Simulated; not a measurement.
In LDA in a plane-wave PAW code, CuI in the zinc blende structure (F-43m) relaxes to a = 5.861 Å. Cu has 4 nearest neighbours from 2.54 Å (tetrahedral); I has 4 nearest neighbours from 2.54 Å (tetrahedral). Against the elements it lies at -0.11 eV/atom, with no fitted shifts.

The Kohn–Sham gap is 1.23 eV (direct). The valence maximum lies at Γ and the conduction minimum at Γ. Electrons at the band edge weigh 0.14 mₑ (isotropic).

An equation-of-state fit gives a bulk modulus of 56.7 GPa. The relaxed-ion elastic constants in GPa are C11 = 71.1, C12 = 49.5, C44 = 26.9. The elastic constants imply a Debye temperature near 197 K. Perturbation theory gives ε∞ = 6.82. Letting the ions move raises it to ε0 = 7.70. Born charges are Cu +0.96, I -0.96 e. The phonon dispersion is stable (no imaginary branch). Without the LO–TO term the highest mode at Γ lies at 155 cm^-1.

Measured, for comparison: gap (eV) 3.12 [temperature not stated; as given in arXiv:2211.14644] against 1.23 (no spin–orbit coupling); a (Å) 6.053 [temperature not stated; as given in arXiv:2305.18931] against 5.861; B₀ (GPa) 36.6 [temperature not stated; as given in Abhijith M. Gopakumar, M. K. Gupta, R. Mittal et al., Physical Chemistry Chemical Physics (2017), arXiv:1612.07068] against 56.7. The calculation is for a static lattice.

The cell was relaxed with LDA under the symmetry of its start. The run is not spin-polarised. The references are the lowest solids computed at this level, not always the standard phases. Spin–orbit coupling is left out wherever it is not named.

Potentials: the earlier of the program's two PAW sets. The files were generated under PBE; for other functionals the program regenerates the frozen cores, and for LDA and PBEsol the local potential too.
